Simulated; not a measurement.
InSb:
```yaml
crystal:
  lattice:
    - [0.00000, 3.27803, 3.27803]
    - [3.27803, 0.00000, 3.27803]
    - [3.27803, 3.27803, 0.00000]
  atoms:
    - { symbol: Sb, position: [0.75000, 0.75000, 0.75000] }
    - { symbol: In, position: [0.00000, 0.00000, 0.00000] }
```

Relaxed with r²SCAN. Special points in fractions of this cell's reciprocal vectors: Γ (0.000, 0.000, 0.000); X (0.500, 0.000, 0.500); U (0.625, 0.250, 0.625); K (0.375, 0.375, 0.750); L (0.500, 0.500, 0.500); W (0.500, 0.250, 0.750).

**Question.** List the band energies nearest the Fermi level at these points for the unnamed program at the r²SCAN level (PAW).

**Answer.** In eV from the Fermi level; about four levels below and three above (degenerate sets whole), none deeper than 8.9 eV; points with the same levels are listed once.

```tsv
k	below	above
Γ	-0.03 -0.03 -0.03 -0.01	3.20 3.20 3.20
X	-5.93 -2.26 -2.26	1.54 1.61 8.51 8.51
U	-5.79 -3.09 -1.92	1.85 3.93 6.60
L	-5.62 -1.02 -1.02	0.74 4.08 4.08
W	-5.82 -2.84 -2.70	3.68 4.22 4.56
```

Space group F-43m (zinc blende). The cell was relaxed with r²SCAN under the symmetry of its start. The measured gap is 0.26 eV (E0, Γ; static lattice; as given in arXiv:2302.06325), which this level misses. The Fermi level of a semimetal is unsure by some 0.05 eV on such meshes. Spin–orbit coupling is left out wherever it is not named.

Potentials: the later of the program's two PAW sets.
